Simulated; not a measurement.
**MgNH (triplet): inputs that go wrong at scale of all distances = 1.746**

2 inputs are run for MgNH (triplet) as typed; the log has to tell whether the result can be used and what must change.

Computed with an electronic-structure code, Gaussian basis. Level: the settings change from run to run.

22 further runs of the same task are left out: 8 for a known fault of the program, 10 that didn't finish, 4 set aside as unsound or not needed. Runs told in other sessions of the task aren't counted.

### Step 1. The geometry

The geometry derives from a PBE0/def2-TZVP stationary point (not a proven minimum). All distances are scaled together.

3 atoms, charge 0, spin multiplicity 3.

Atoms are counted from 1 here; the program's logs count them from 0.

No contacts short enough for the rule that draws bonds.

### Step 2. Input 1

Input file in.yaml:

```yaml
crystal:
  periodic: [false, false, false]
  atoms:
    - {symbol: N, position_ang: [0.000000, 0.000000, 0.506747]}
    - {symbol: Mg, position_ang: [0.000000, 0.000000, -2.778701]}
    - {symbol: H, position_ang: [0.000000, 0.000000, 2.271953]}
basis:
  gaussian: {orbitals: 6-31G}
magnetization: {spin_polarized: false, initial_magnetization: 2}
correlation: {method: fic_mrcisd_q, electrons: outside_noble_gas, active_space: {window: {electrons: 5, orbitals: 4}}}
scf: {omitted_lower_state_checks: [cluster_reference]}
```

Started as:

```sh
dft run in.yaml --threads 1 --pin off --events-out ev --progress --plain --max-ram 2393MiB
```

Output:

```text
Functional definition: HF
  name "HF"
  cite "Fock, Z. Phys. 61, 126 (1930) doi:10.1007/BF01340294"
  parent pbe
  exchange = exact_x
  correlation = 0
these checks for a lower state are left out or cut short: cluster_reference
296 factors; integrals over basis functions are off by at most 2.2e-4 eV
mean field evaluation 1: about -6916.7712 eV, gradient 2.6e1 eV
mean field evaluation 2: about -6916.7852 eV, gradient 2.7e1 eV
mean field evaluation 4: about -6918.3800 eV, gradient 1.8e1 eV
mean field evaluation 8: about -6919.2160 eV, gradient 2.8e0 eV
mean field evaluation 16: about -6919.8790 eV, gradient 2.6e-1 eV
mean field evaluation 32: about -6920.9506 eV, gradient 3.9e-1 eV
mean field evaluation 64: about -6918.0430 eV, gradient 1.1e1 eV
mean field evaluation 96: about -6916.7717 eV, gradient 2.6e1 eV
mean field evaluation 128: about -6919.8564 eV, gradient 4.9e-1 eV
mean field evaluation 160: about -6919.9191 eV, gradient 6.0e-1 eV
mean field evaluation 192: about -6920.1553 eV, gradient 2.1e0 eV
mean field evaluation 224: about -6919.9154 eV, gradient 4.0e-1 eV
mean field -6922.95491467 eV, -254.4139005669 hartree, gradient 1.9e-6 eV, S^2 2.000000; 3 other end points of the search recorded, 0 dependent functions left out
reference -6922.95491467 eV, -254.4139005669 hartree; 11, 9 occupied and 13, 15 virtual orbitals, 296 factors
Error: 5 electrons in 4 orbitals form no window around the highest filled level of the reference
```

Wall time 0.51 s (1 thread of INTEL XEON PLATINUM 8581C at 2.10GHz, shared host).

**Diagnosis.** The run stopped with an error. The active window can't be built from these electrons and orbitals. Cure: choose counts that fit the spin, the electrons and the basis.

### Step 3. Input 2

Input file in.yaml:

```yaml
crystal:
  periodic: [false, false, false]
  atoms:
    - {symbol: N, position_ang: [0.300000, 0.300000, -2.728701]}
    - {symbol: Mg, position_ang: [0.000000, 0.000000, -2.778701]}
    - {symbol: H, position_ang: [0.000000, 0.000000, 2.271953]}
basis:
  gaussian: {orbitals: 6-31G}
magnetization: {spin_polarized: false, initial_magnetization: 2}
hamiltonian: {xc: {name: PBE}}
correlation: {method: ccsdt_q_b, electrons: outside_noble_gas, diis_vectors: 1}
accuracy: high
```

Launched as before.

Output:

```text
Functional definition: PBE
  name "PBE"
  cite "Perdew, Burke & Ernzerhof, Phys. Rev. Lett. 77, 3865 (1996) doi:10.1103/PhysRevLett.77.3865"
  parent pbe
  parameter kappa = 0.804
  parameter beta = 0.06672455060314922
  exchange = pbe_x(kappa = kappa, mu = beta*pi^2/3)
  correlation = pbe_c(beta = beta)
493 factors; integrals over basis functions are off by at most 6.9e-9 eV
mean field evaluation 1: about -6493.6430 eV, gradient 6.2e1 eV
mean field evaluation 2: about -6493.5472 eV, gradient 6.2e1 eV
mean field evaluation 4: about -6491.2183 eV, gradient 2.6e1 eV
mean field evaluation 8: about -6506.1650 eV, gradient 6.8e-3 eV
mean field evaluation 16: about -6506.1383 eV, gradient 6.0e-7 eV
mean field evaluation 32: about -6503.6328 eV, gradient 2.5e0 eV
mean field evaluation 64: about -6441.8479 eV, gradient 5.7e1 eV
mean field -6506.13829393 eV, -239.0961722829 hartree, gradient 3.7e-8 eV, S^2 2.000000; 4 other end points of the search recorded, 0 dependent functions left out
mean field evaluation 96: about -6487.7693 eV, gradient 1.5e-1 eV
mean field evaluation 128: about -6486.1454 eV, gradient 9.6e-2 eV
6 core orbitals not correlated: weight in the atoms' cores, before any rotation towards them, 0.939 or more for the frozen orbitals, at most 0.076 for the correlated occupied ones
reference -6487.43048227 eV, -238.4086728850 hartree; 5, 3 occupied and 13, 15 virtual orbitals, 493 factors
second order -2.06604679 eV of doubles, -0.13043341 eV of singles
cycle   1  -2.31541025 eV  change   -1.2e-1 eV  update   7.5e-2
cycle   2  -2.45030269 eV  change   -1.3e-1 eV  update   4.0e-2
cycle   3  -2.49899669 eV  change   -4.9e-2 eV  update   1.9e-2
cycle   4  -2.55491944 eV  change   -5.6e-2 eV  update   1.2e-2
cycle   5  -2.54906906 eV  change    5.9e-3 eV  update   7.8e-3
cycle   6  -2.55794601 eV  change   -8.9e-3 eV  update   5.2e-3
cycle   7  -2.56034272 eV  change   -2.4e-3 eV  update   3.4e-3
cycle   8  -2.56655406 eV  change   -6.2e-3 eV  update   2.5e-3
cycle   9  -2.56590551 eV  change    6.5e-4 eV  update   1.7e-3
cycle  10  -2.56749872 eV  change   -1.6e-3 eV  update   1.3e-3
cycle  11  -2.56774701 eV  change   -2.5e-4 eV  update   9.0e-4
cycle  12  -2.56895024 eV  change   -1.2e-3 eV  update   6.9e-4
cycle  13  -2.56877982 eV  change    1.7e-4 eV  update   4.9e-4
cycle  14  -2.56918487 eV  change   -4.1e-4 eV  update   3.6e-4
cycle  15  -2.56920527 eV  change   -2.0e-5 eV  update   2.6e-4
cycle  16  -2.56947809 eV  change   -2.7e-4 eV  update   2.0e-4
cycle  17  -2.56943885 eV  change    3.9e-5 eV  update   1.5e-4
cycle  18  -2.56955320 eV  change   -1.1e-4 eV  update   1.1e-4
cycle  19  -2.56955353 eV  change   -3.3e-7 eV  update   8.0e-5
cycle  20  -2.56962081 eV  change   -6.7e-5 eV  update   6.1e-5
cycle  21  -2.56961545 eV  change    5.4e-6 eV  update   4.5e-5
cycle  22  -2.56964774 eV  change   -3.2e-5 eV  update   3.3e-5
cycle  23  -2.56964748 eV  change    2.5e-7 eV  update   2.5e-5
cycle  24  -2.56966485 eV  change   -1.7e-5 eV  update   1.9e-5
cycle  25  -2.56966553 eV  change   -6.8e-7 eV  update   1.4e-5
cycle  26  -2.56967455 eV  change   -9.0e-6 eV  update   1.0e-5
cycle  27  -2.56967457 eV  change   -1.4e-8 eV  update   7.6e-6
cycle  28  -2.56967918 eV  change   -4.6e-6 eV  update   5.7e-6
cycle  29  -2.56968009 eV  change   -9.1e-7 eV  update   4.3e-6
cycle  30  -2.56968260 eV  change   -2.5e-6 eV  update   3.2e-6
cycle  31  -2.56968265 eV  change   -4.2e-8 eV  update   2.4e-6
cycle  32  -2.56968392 eV  change   -1.3e-6 eV  update   1.8e-6
cycle  33  -2.56968438 eV  change   -4.6e-7 eV  update   1.3e-6
cycle  34  -2.56968510 eV  change   -7.3e-7 eV  update   9.9e-7
cycle  35  -2.56968514 eV  change   -3.8e-8 eV  update   7.4e-7
cycle  36  -2.56968549 eV  change   -3.4e-7 eV  update   5.4e-7
cycle  37  -2.56968561 eV  change   -1.2e-7 eV  update   4.2e-7
cycle  38  -2.56968583 eV  change   -2.3e-7 eV  update   3.0e-7
cycle  39  -2.56968585 eV  change   -1.7e-8 eV  update   2.4e-7
cycle  40  -2.56968593 eV  change   -7.9e-8 eV  update   1.7e-7
cycle  41  -2.56968604 eV  change   -1.1e-7 eV  update   1.3e-7
cycle  42  -2.56968606 eV  change   -2.1e-8 eV  update   9.8e-8
cycle  43  -2.56968607 eV  change   -1.2e-8 eV  update   7.2e-8
cycle  44  -2.56968610 eV  change   -2.5e-8 eV  update   5.3e-8
cycle  45  -2.56968612 eV  change   -1.9e-8 eV  update   4.3e-8
cycle  46  -2.56968614 eV  change   -1.8e-8 eV  update   3.9e-8
cycle  47  -2.56968616 eV  change   -2.2e-8 eV  update   3.1e-8
cycle  48  -2.56968618 eV  change   -2.0e-8 eV  update   2.3e-8
cycle  49  -2.56968619 eV  change   -7.0e-9 eV  update   1.6e-8
cycle  50  -2.56968619 eV  change   -4.0e-9 eV  update   1.2e-8
cycle  51  -2.56968619 eV  change   -2.8e-9 eV  update   8.9e-9
cycle  52  -2.56968620 eV  change   -4.0e-9 eV  update   6.8e-9
cycle  53  -2.56968620 eV  change   -2.8e-9 eV  update   5.2e-9
cycle  54  -2.56968620 eV  change   -1.2e-9 eV  update   3.9e-9
cycle  55  -2.56968620 eV  change  -8.6e-10 eV  update   2.9e-9
cycle  56  -2.56968620 eV  change   -1.2e-9 eV  update   2.2e-9
cycle  57  -2.56968620 eV  change  -9.0e-10 eV  update   1.7e-9
cycle  58  -2.56968620 eV  change  -4.2e-10 eV  update   1.3e-9
cycle  59  -2.56968620 eV  change  -2.4e-10 eV  update   1.0e-9
cycle  60  -2.56968620 eV  change  -3.9e-10 eV  update  7.5e-10
cycle  61  -2.56968620 eV  change  -2.9e-10 eV  update  6.0e-10
cycle  62  -2.56968620 eV  change  -1.6e-10 eV  update  4.5e-10
perturbative correction -0.00545656 eV, -0.0002005247 hartree
Total energy: -6490.00562503 eV, -238.5033076360 hartree
```

It took 6.5 s on 1 thread of INTEL XEON PLATINUM 8581C at 2.10GHz, shared host.

What is wrong: The run converged, which proves nothing about the input. One atom lies on top of another. The shortest distance is 0.43 Å, against 1.77 Å in the geometry of step 1. Its energy belongs to another geometry. To mend it, restore its position.

### Step 4. Summary

| input | level | ended | cause | time |
| --- | --- | --- | --- | --- |
| 1 | MRCISD+Q(5,4)/6-31G | stopped by an error | the active window can't be built from these electrons and orbitals | 0.51 s |
| 2 | CCSDT(Q)/B/6-31G | converged | one atom lies on top of another | 6.5 s |

1 stopped by an error, 1 converged. The input that converges on a wrong geometry or spin is the dangerous one: no error points at it, so geometry and ⟨S²⟩ have to be checked.

Hardware for the timed runs behind this: one thread of Intel Xeon Platinum 8581C. The machines were shared, and the program was a development build.
